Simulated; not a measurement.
# PH4 (doublet): inputs that go wrong at distance P1–H2 = 5.159 Å

2 inputs are run for PH4 (doublet) as typed; the log has to tell whether the result can be used and what must change.

Computed with an electronic-structure code, Gaussian basis. Level: the settings change from run to run.

15 further runs of the same task are left out: 11 that didn't finish, 4 set aside as unsound or not needed.

### 1 The geometry

The geometry derives from a PBE0/def2-TZVP stationary point (not a proven minimum). One bond is set to the value named and the two fragments are kept rigid.

5 atoms, charge 0, spin multiplicity 2.

Atoms are counted from 1 here; the program's logs count them from 0.

Bond lengths: P1–H3 1.410 Å, P1–H4 1.410 Å, P1–H5 1.519 Å. Angles: H3–P1–H4 99.8°, H3–P1–H5 92.8°, H4–P1–H5 92.8°.

### 2 Try 1

in.yaml reads:

```yaml
crystal:
  periodic: [false, false, false]
  atoms:
    - {symbol: P, position_ang: [0.037627, 0.000000, 0.104501]}
    - {symbol: H, position_ang: [0.431404, 0.000000, -5.039449]}
    - {symbol: H, position_ang: [-0.870630, 1.078238, 0.104501]}
    - {symbol: H, position_ang: [-0.870630, -1.078238, 0.104501]}
    - {symbol: H, position_ang: [0.153577, 0.000000, 1.619169]}
basis:
  gaussian: {orbitals: 6-31G, point_charges: [{charge: 1.00, position_ang: [5.139, 0.552, 0.536]}]}
magnetization: {spin_polarized: false, initial_magnetization: 1}
correlation: {method: ccsdt, electrons: outside_noble_gas}
accuracy: high
scf: {lower_state_search: full}
frozen_core: true
output: {forces: true}
```

Launch:

```
> dft run in.yaml --threads 1 --pin off --events-out ev --progress --plain --max-ram 2393MiB
```

Output:

```text
Error: YAML parse error: error: line 15 column 1: unknown field `frozen_core`, expected one of crystal, accuracy, basis, kpoints, hamiltonian, magnetization, projection, total_charge, correlation, batch, efield, external_charges, scf, relax, neb, saddle, md, ramp, phonons, dielectric, real_time, elastic, magnetic_configurations, gw, evaluate, workflow, output, checkpoint, execution
  --> <input>:15:1
   |
13 | accuracy: high
14 | scf: {lower_state_search: full}
15 | frozen_core: true
   | ^ unknown field `frozen_core`, expected one of crystal, accuracy, basis, kpoints, hamiltonian, magnetization, projection, total_charge, correlation, batch, efield, external_charges, scf, relax, neb, saddle, md, ramp, phonons, dielectric, real_time, elastic, magnetic_configurations, gw, evaluate, workflow, output, checkpoint, execution
16 | output: {forces: true}
   |
```

Run time: 0.03 s. Hardware: 1 thread of Intel Xeon Platinum 8259CL at 2.50GHz, shared host.

What is wrong: The run was refused. The input holds a key that the program doesn't read here. To mend it, remove it or spell it as the reference does.

### 3 Try 2

in.yaml reads:

```yaml
crystal:
  periodic: [false, false, false]
  atoms:
    - {symbol: P, position_ang: [0.037627, 0.000000, 0.104501]}
    - {symbol: H, position_ang: [0.431404, 0.000000, -5.039449]}
    - {symbol: H, position_ang: [-0.870630, 1.078238, 0.104501]}
    - {symbol: H, position_ang: [-0.870630, -1.078238, 0.104501]}
    - {symbol: H, position_ang: [0.153577, 0.000000, 1.619169]}
basis:
  gaussian: {orbitals: "6-31++G**"}
magnetization: {spin_polarized: true, initial_magnetization: 7}
correlation: {method: bccd_t, electrons: outside_noble_gas}
```

The command is unchanged.

Output:

```text
Functional definition: HF
  name "HF"
  cite "Fock, Z. Phys. 61, 126 (1930) doi:10.1007/BF01340294"
  parent pbe
  exchange = exact_x
  correlation = 0
426 factors; integrals over basis functions are off by at most 8.9e-4 eV
mean field evaluation 1: about -9310.9443 eV, gradient 9.5e0 eV
mean field evaluation 2: about -9311.0121 eV, gradient 9.5e0 eV
mean field evaluation 4: about -9312.0363 eV, gradient 1.1e0 eV
mean field evaluation 8: about -9312.0608 eV, gradient 5.3e-2 eV
mean field evaluation 16: about -9311.9718 eV, gradient 1.1e0 eV
mean field evaluation 32: about -9309.6751 eV, gradient 1.1e-2 eV
mean field evaluation 64: about -9309.8533 eV, gradient 2.7e0 eV
a density is far from that of the atoms, so the factors are made again for it
445 factors; integrals over basis functions are off by at most 8.3e-4 eV
mean field evaluation 96: about -9310.9443 eV, gradient 9.5e0 eV
mean field evaluation 128: about -9309.6752 eV, gradient 6.2e-3 eV
mean field evaluation 160: about -9309.1260 eV, gradient 1.4e0 eV
mean field -9312.06096475 eV, -342.2119285128 hartree, gradient 4.0e-6 eV, S^2 15.759527; 4 other end points of the search recorded, 0 dependent functions left out
determinant -9312.06096475 eV, -342.2119285128 hartree, with singles and doubles -9314.72077445 eV, -342.3096747166 hartree
determinant -9309.67517299 eV, -342.1242522828 hartree, with singles and doubles -9312.08162898 eV, -342.2126879093 hartree
determinant -9309.58475783 eV, -342.1209295870 hartree, with singles and doubles -9311.97823300 eV, -342.2088881771 hartree
determinant -9309.22377102 eV, -342.1076635666 hartree, with singles and doubles -9311.55685701 eV, -342.1934028951 hartree
5 core orbitals not correlated: weight in the atoms' cores, before any rotation towards them, 1.000 or more for the frozen orbitals, at most 0.000 for the correlated occupied ones
reference -9312.06096475 eV, -342.2119285128 hartree; 8, 1 occupied and 34, 41 virtual orbitals, 445 factors
second order -2.15905448 eV of doubles, -0.00000000 eV of singles
cycle   1  -2.66043905 eV  change   -1.8e-1 eV  update   1.7e-2
cycle   2  -2.66808235 eV  change   -7.6e-3 eV  update   5.7e-3
cycle   3  -2.66944130 eV  change   -1.4e-3 eV  update   2.2e-3
cycle   4  -2.66959327 eV  change   -1.5e-4 eV  update   7.0e-4
cycle   5  -2.66954385 eV  change    4.9e-5 eV  update   2.2e-4
cycle   6  -2.66955936 eV  change   -1.6e-5 eV  update   9.3e-5
cycle   7  -2.66955192 eV  change    7.4e-6 eV  update   2.7e-5
cycle   8  -2.66954734 eV  change    4.6e-6 eV  update   9.2e-6
perturbative correction -0.06987546 eV, -0.0025678759 hartree
Total energy: -9314.80038755 eV, -342.3126004440 hartree
```

It took 3.8 s on 1 thread of Intel Xeon Platinum 8259CL at 2.50GHz, shared host.

Diagnosis: The run converged, which proves nothing about the input. Far too many unpaired electrons are asked for. Its energy belongs to the state of multiplicity 8, not to the doublet that was meant. To mend it, set initial_magnetization to that of the wanted state.

### 4 How the runs ended

| try | level | ended | cause | time |
| --- | --- | --- | --- | --- |
| 1 | CCSDT on ROHF/6-31G | refused | the input holds a key that the program doesn't read here | 0.03 s |
| 2 | BCCD(T) on UHF/6-31++G** | converged | far too many unpaired electrons are asked for | 3.8 s |

1 refused, 1 converged. The input that converges on a wrong geometry or spin is the dangerous one: no error points at it, so geometry and ⟨S²⟩ have to be checked.
